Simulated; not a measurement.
According to PBE (plane waves, PAW), HfS2 in the CdI2 type structure (P-3m1) relaxes to a = 3.652 Å, c = 6.863 Å. Hf has 6 nearest neighbours from 2.56 Å (octahedral); S has 3 nearest neighbours from 2.56 Å (trigonal pyramidal). Its formation energy from the elements is -1.58 eV/atom, with no fitted shifts.

It is gapped at this level: 1.25 eV (indirect). The valence maximum lies at Γ and the conduction minimum at L (3 equivalent valleys).

Measured, for comparison: gap (eV) 1.80 [fundamental, indirect; temperature not stated; as given in Miłosz Rybak, Tomasz Woźniak, Magdalena Birowska et al., Nanomaterials (2022), arXiv:2210.12074] against 1.25 (no spin–orbit coupling); a (Å) 3.635 [temperature not stated; as given in Torbjörn Björkman, The Journal of Chemical Physics (2014), arXiv:1406.2436] against 3.652; c (Å) 5.830 [temperature not stated; as given in Torbjörn Björkman, The Journal of Chemical Physics (2014), arXiv:1406.2436] against 6.863 (so far off that another phase or state, or a fault of the measured value, is possible). The calculation is for a static lattice.

Symmetry was held in the PBE relaxation. The run is not spin-polarised. The volume lies over 15 % above that of the usual cell of this phase: another minimum, or an error of the functional. A crystal of weakly bound layers computed without a dispersion correction: the cell and the soft elastic constants depend strongly on that. The references are the lowest solids computed at this level, not always the standard phases. Spin–orbit coupling is left out wherever it is not named.

Potentials: the earlier of the program's two PAW sets.
